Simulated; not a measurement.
**AlBe− (triplet): one geometry, many settings**

What do other methods and options give for AlBe− (triplet) at this geometry, and how long do they take?

Program: an electronic-structure code, Gaussian basis. Level of theory: the settings change from run to run. These are calculated values, not measurements.

28 further runs of the same task are left out: 5 for a known fault of the program, 11 that didn't finish, 12 set aside as unsound or not needed. Runs told in other sessions of the task aren't counted.

## 1. The geometry

The geometry is a PBE0/def2-TZVP stationary point (not a proven minimum) of the parent state, kept for this charge and spin.

2 atoms, charge -1, spin multiplicity 3.

Atoms are counted from 1 here; the program's logs count them from 0.

No contacts short enough for the rule that draws bonds.

## 2. BCCD(T)/6-31G

Input file in.yaml:

```yaml
crystal:
  periodic: [false, false, false]
  atoms:
    - {symbol: Al, position_ang: [0.000000, 0.000000, 0.000000]}
    - {symbol: Be, position_ang: [0.000000, 0.000000, 2.412500]}
basis:
  gaussian: {orbitals: 6-31G}
total_charge: -1
magnetization: {spin_polarized: true, initial_magnetization: 2}
hamiltonian: {xc: {name: PBE0}}
correlation: {method: bccd_t, electrons: outside_noble_gas}
```

Run with:

```bash
> dft run in.yaml --threads 1 --pin off --events-out ev --progress --plain --max-ram 2393MiB
```

Log:

```text
Functional definition: PBE0
  name "PBE0"
  cite "Adamo & Barone, J. Chem. Phys. 110, 6158 (1999) doi:10.1063/1.478522"
  cite "Perdew, Burke & Ernzerhof, Phys. Rev. Lett. 77, 3865 (1996) doi:10.1103/PhysRevLett.77.3865"
  parent pbe
  parameter a = 0.25
  parameter kappa = 0.804
  parameter beta = 0.06672455060314922
  exchange = (1 - a)*pbe_x(kappa = kappa, mu = beta*pi^2/3) + a*exact_x
  correlation = pbe_c(beta = beta)
263 factors; integrals over basis functions are off by at most 2.5e-4 eV
mean field evaluation 1: about -6990.6890 eV, gradient 4.7e0 eV
mean field evaluation 2: about -6990.7264 eV, gradient 4.8e0 eV
mean field evaluation 4: about -6991.1640 eV, gradient 1.3e0 eV
mean field evaluation 8: about -6991.1994 eV, gradient 9.9e-2 eV
mean field evaluation 16: about -6991.2124 eV, gradient 1.4e-2 eV
mean field evaluation 32: about -6991.1862 eV, gradient 9.7e-1 eV
mean field evaluation 64: about -6991.1722 eV, gradient 2.5e-1 eV
mean field -6991.21241674 eV, -256.9223175012 hartree, gradient 5.9e-6 eV, S^2 2.149074; 6 other end points of the search recorded, 0 dependent functions left out
6 core orbitals not correlated: weight in the atoms' cores, before any rotation towards them, 1.000 or more for the frozen orbitals, at most 0.000 for the correlated occupied ones
reference -6977.69467590 eV, -256.4255496878 hartree; 4, 2 occupied and 12, 14 virtual orbitals, 263 factors
second order -1.63032641 eV of doubles, -0.10012450 eV of singles
cycle   1  -2.01917257 eV  change   -2.9e-1 eV  update   9.4e-2
cycle   2  -2.18965486 eV  change   -1.7e-1 eV  update   4.3e-2
cycle   3  -2.26213494 eV  change   -7.2e-2 eV  update   2.6e-2
cycle   4  -2.27913134 eV  change   -1.7e-2 eV  update   1.6e-2
cycle   5  -2.29078962 eV  change   -1.2e-2 eV  update   1.2e-2
cycle   6  -2.29235526 eV  change   -1.6e-3 eV  update   9.2e-3
cycle   7  -2.29782317 eV  change   -5.5e-3 eV  update   7.0e-3
cycle   8  -2.29733840 eV  change    4.8e-4 eV  update   3.6e-3
cycle   9  -2.29594861 eV  change    1.4e-3 eV  update   1.6e-3
cycle  10  -2.29558827 eV  change    3.6e-4 eV  update   7.5e-4
cycle  11  -2.29620008 eV  change   -6.1e-4 eV  update   4.3e-4
cycle  12  -2.29584992 eV  change    3.5e-4 eV  update   2.6e-4
cycle  13  -2.29616000 eV  change   -3.1e-4 eV  update   1.6e-4
cycle  14  -2.29598447 eV  change    1.8e-4 eV  update   8.4e-5
cycle  15  -2.29604515 eV  change   -6.1e-5 eV  update   3.6e-5
cycle  16  -2.29607434 eV  change   -2.9e-5 eV  update   1.7e-5
cycle  17  -2.29606989 eV  change    4.4e-6 eV  update   8.3e-6
cycle  18  -2.29606511 eV  change    4.8e-6 eV  update   4.7e-6
perturbative correction -0.13397153 eV, -0.0049233628 hartree
Total energy: -6980.12471254 eV, -256.5148518873 hartree
```

Wall time 2.3 s (1 thread of Arm Neoverse V2, shared host).

From the report: ⟨S²⟩ of the determinant 2.149 (pure triplet: 2.00); correlation -2.4300 eV; largest double amplitude 0.21.

## 3. CCSDT(Q)/def2-SVP

in.yaml: that of step 2 with these lines changed.

```diff
@@ -6,3 +6,3 @@
 basis:
-  gaussian: {orbitals: 6-31G}
+  gaussian: {orbitals: def2-SVP, fitting: {mean_field: def2-universal-jkfit}}
 total_charge: -1
@@ -10,2 +10,2 @@
 hamiltonian: {xc: {name: PBE0}}
-correlation: {method: bccd_t, electrons: outside_noble_gas}
+correlation: {method: ccsdt_q, electrons: outside_noble_gas}
```

The command is unchanged.

Log:

```text
Functional definition: PBE0
  name "PBE0"
  cite "Adamo & Barone, J. Chem. Phys. 110, 6158 (1999) doi:10.1063/1.478522"
  cite "Perdew, Burke & Ernzerhof, Phys. Rev. Lett. 77, 3865 (1996) doi:10.1103/PhysRevLett.77.3865"
  parent pbe
  parameter a = 0.25
  parameter kappa = 0.804
  parameter beta = 0.06672455060314922
  exchange = (1 - a)*pbe_x(kappa = kappa, mu = beta*pi^2/3) + a*exact_x
  correlation = pbe_c(beta = beta)
179 factors; integrals over basis functions are off by at most 3.3e-3 eV
mean field evaluation 1: about -6989.0380 eV, gradient 3.7e0 eV
mean field evaluation 2: about -6989.0383 eV, gradient 3.7e0 eV
mean field evaluation 4: about -6989.1878 eV, gradient 2.0e0 eV
mean field evaluation 8: about -6989.2514 eV, gradient 2.0e-2 eV
mean field evaluation 16: about -6989.2508 eV, gradient 8.1e-2 eV
mean field evaluation 32: about -6989.0894 eV, gradient 1.1e-4 eV
mean field evaluation 64: about -6989.2382 eV, gradient 2.1e-1 eV
mean field -6989.25247374 eV, -256.8502909246 hartree, gradient 2.8e-6 eV, S^2 2.053269; 10 other end points of the search recorded, 0 dependent functions left out
6 core orbitals not correlated: weight in the atoms' cores, before any rotation towards them, 1.000 or more for the frozen orbitals, at most 0.000 for the correlated occupied ones
reference -6975.62994292 eV, -256.3496721506 hartree; 4, 2 occupied and 17, 19 virtual orbitals, 179 factors
second order -2.20726022 eV of doubles, -0.08573748 eV of singles
cycle   1  -2.60606894 eV  change   -3.2e-1 eV  update   1.1e-1
cycle   2  -2.88687285 eV  change   -2.8e-1 eV  update   6.1e-2
cycle   3  -3.08352830 eV  change   -2.0e-1 eV  update   3.5e-2
cycle   4  -3.09038346 eV  change   -6.9e-3 eV  update   1.5e-2
cycle   5  -3.10506182 eV  change   -1.5e-2 eV  update   1.0e-2
cycle   6  -3.11003477 eV  change   -5.0e-3 eV  update   5.9e-3
cycle   7  -3.10562508 eV  change    4.4e-3 eV  update   3.9e-3
cycle   8  -3.10871113 eV  change   -3.1e-3 eV  update   3.0e-3
cycle   9  -3.11165110 eV  change   -2.9e-3 eV  update   2.2e-3
cycle  10  -3.10943103 eV  change    2.2e-3 eV  update   1.6e-3
cycle  11  -3.11124697 eV  change   -1.8e-3 eV  update   1.1e-3
cycle  12  -3.11120734 eV  change    4.0e-5 eV  update   6.8e-4
cycle  13  -3.11151000 eV  change   -3.0e-4 eV  update   3.5e-4
cycle  14  -3.11118510 eV  change    3.2e-4 eV  update   1.9e-4
cycle  15  -3.11113968 eV  change    4.5e-5 eV  update   8.4e-5
cycle  16  -3.11117713 eV  change   -3.7e-5 eV  update   4.9e-5
cycle  17  -3.11122274 eV  change   -4.6e-5 eV  update   3.1e-5
cycle  18  -3.11122489 eV  change   -2.2e-6 eV  update   1.9e-5
cycle  19  -3.11121984 eV  change    5.0e-6 eV  update   1.0e-5
cycle  20  -3.11121604 eV  change    3.8e-6 eV  update   5.9e-6
cycle  21  -3.11121649 eV  change   -4.5e-7 eV  update   3.4e-6
cycle  22  -3.11121943 eV  change   -2.9e-6 eV  update   1.6e-6
cycle  23  -3.11121943 eV  change    2.1e-9 eV  update   8.6e-7
cycle  24  -3.11121961 eV  change   -1.7e-7 eV  update   6.0e-7
cycle  25  -3.11121916 eV  change    4.4e-7 eV  update   4.4e-7
cycle  26  -3.11121870 eV  change    4.6e-7 eV  update   3.1e-7
perturbative correction -0.01942604 eV, -0.0007138938 hartree
Total energy: -6978.76058767 eV, -256.4647212230 hartree
```

Wall time 4.2 s (1 thread of Arm Neoverse V2, shared host).

From the report: ⟨S²⟩ of the determinant 2.053 (pure triplet: 2.00); correlation -3.1306 eV; T1 0.027; largest double amplitude 0.22. The orbitals are Kohn-Sham ones, so correlation energy and T1 don't compare with those on Hartree-Fock orbitals.

## 4. BCCD/aug-cc-pVDZ

Input file in.yaml:

```yaml
crystal:
  periodic: [false, false, false]
  atoms:
    - {symbol: Al, position_ang: [0.000000, 0.000000, 0.000000]}
    - {symbol: Be, position_ang: [0.000000, 0.000000, 2.412500]}
basis:
  gaussian: {orbitals: aug-cc-pVDZ}
total_charge: -1
magnetization: {spin_polarized: true, initial_magnetization: 2}
hamiltonian: {xc: {name: PBE0}, pseudopotentials: {relativity: scalar}}
correlation: {method: bccd, electrons: outside_noble_gas}
```

Launched as before.

Log:

```text
Functional definition: PBE0
  name "PBE0"
  cite "Adamo & Barone, J. Chem. Phys. 110, 6158 (1999) doi:10.1063/1.478522"
  cite "Perdew, Burke & Ernzerhof, Phys. Rev. Lett. 77, 3865 (1996) doi:10.1103/PhysRevLett.77.3865"
  parent pbe
  parameter a = 0.25
  parameter kappa = 0.804
  parameter beta = 0.06672455060314922
  exchange = (1 - a)*pbe_x(kappa = kappa, mu = beta*pi^2/3) + a*exact_x
  correlation = pbe_c(beta = beta)
483 factors; integrals over basis functions are off by at most 6.8e-4 eV
mean field evaluation 1: about -7002.1341 eV, gradient 5.0e0 eV
mean field evaluation 2: about -7002.1882 eV, gradient 5.2e0 eV
mean field evaluation 4: about -7002.7606 eV, gradient 2.5e0 eV
mean field evaluation 8: about -7002.8642 eV, gradient 1.5e-1 eV
mean field evaluation 16: about -7002.8694 eV, gradient 2.2e-2 eV
mean field evaluation 32: about -7002.8701 eV, gradient 4.7e-6 eV
mean field evaluation 64: about -7002.8504 eV, gradient 6.2e-1 eV
mean field evaluation 96: about -7002.6822 eV, gradient 1.6e0 eV
mean field evaluation 128: about -7002.7074 eV, gradient 1.5e-2 eV
mean field -7002.87011599 eV, -257.3507300466 hartree, gradient 5.6e-6 eV, S^2 2.088414; 11 other end points of the search recorded, 0 dependent functions left out
6 core orbitals not correlated: weight in the atoms' cores, before any rotation towards them, 1.000 or more for the frozen orbitals, at most 0.000 for the correlated occupied ones
reference -6989.45358732 eV, -256.8576817124 hartree; 4, 2 occupied and 40, 42 virtual orbitals, 483 factors
second order -2.64828548 eV of doubles, -0.09639276 eV of singles
cycle   1  -3.07111344 eV  change   -3.3e-1 eV  update   9.2e-2
cycle   2  -3.22988176 eV  change   -1.6e-1 eV  update   3.7e-2
cycle   3  -3.28410076 eV  change   -5.4e-2 eV  update   2.2e-2
cycle   4  -3.29496330 eV  change   -1.1e-2 eV  update   1.3e-2
cycle   5  -3.29960707 eV  change   -4.6e-3 eV  update   1.0e-2
cycle   6  -3.30276058 eV  change   -3.2e-3 eV  update   8.2e-3
cycle   7  -3.30320322 eV  change   -4.4e-4 eV  update   6.0e-3
cycle   8  -3.30470674 eV  change   -1.5e-3 eV  update   3.6e-3
cycle   9  -3.30160496 eV  change    3.1e-3 eV  update   1.8e-3
cycle  10  -3.30208904 eV  change   -4.8e-4 eV  update   6.8e-4
cycle  11  -3.30189727 eV  change    1.9e-4 eV  update   3.1e-4
cycle  12  -3.30227855 eV  change   -3.8e-4 eV  update   1.8e-4
cycle  13  -3.30219138 eV  change    8.7e-5 eV  update   9.6e-5
cycle  14  -3.30215490 eV  change    3.6e-5 eV  update   5.3e-5
cycle  15  -3.30213972 eV  change    1.5e-5 eV  update   2.9e-5
cycle  16  -3.30213246 eV  change    7.3e-6 eV  update   1.6e-5
cycle  17  -3.30213171 eV  change    7.5e-7 eV  update   9.2e-6
cycle  18  -3.30213212 eV  change   -4.2e-7 eV  update   5.1e-6
WARN: the results are in doubt because among natural orbitals full CI differs from the method by -0.123 eV
Total energy: -6992.75571945 eV, -256.9790328297 hartree
Relativity: scalar
In doubt: among natural orbitals full CI differs from the method by -0.123 eV
```

Wall time 10 s (1 thread of Arm Neoverse V2, shared host).

From the report: ⟨S²⟩ of the determinant 2.088 (pure triplet: 2.00); correlation -3.3021 eV; largest double amplitude 0.12. Mind the lines of doubt at the end of the log.

[end of part 1 of 2]
